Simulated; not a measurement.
Results of revPBE (plane waves, PAW) for cubic ReO3.

Numerical settings: plane-wave cutoff 520 eV, 14×14×14 k mesh, Fermi–Dirac smearing 0.05 eV, no spin polarisation, scalar-relativistic PAW data made under PBE.

Energies at three volumes about the minimum:

```
V (Å³/atom)  E − E_lowest (meV/atom)
-----------  -----------------------
13.324                          4.10
13.596                          0.00
13.868                          3.82
```

**Question.** Fit a parabola by hand: where is the minimum, what lattice constant follows, and what is the bulk modulus?

**Answer.** Slopes: (0.00 − 4.10)/(13.596 − 13.324) = -15.074 and (3.82 − 0.00)/(13.868 − 13.596) = 14.044 meV/Å³. Curvature E″ = 2 × (14.044 − (-15.074))/(13.868 − 13.324) = 107.051 meV/Å⁶. From the middle of the first interval, the slope vanishes at V0 = 13.4600 − (-15.074)/107.051 = 13.601 Å³/atom. B = V0 E″ = 13.601 × 107.051 meV/Å³ × 0.1602 GPa per meV/Å³ = 233 GPa. With 4 atoms in the cube, a = (4 × 13.601)^(1/3) = 3.789 Å. The full Birch–Murnaghan fit to all volumes gives V0 = 13.596 Å³/atom and B0 = 233 GPa.

Measured, for comparison: lattice constant a 3.750 Å (12 K, zero-point motion not removed; as tabulated in Božin et al. (2012), arXiv:1206.7116).

The program is a quantum-chemistry and plane-wave code.
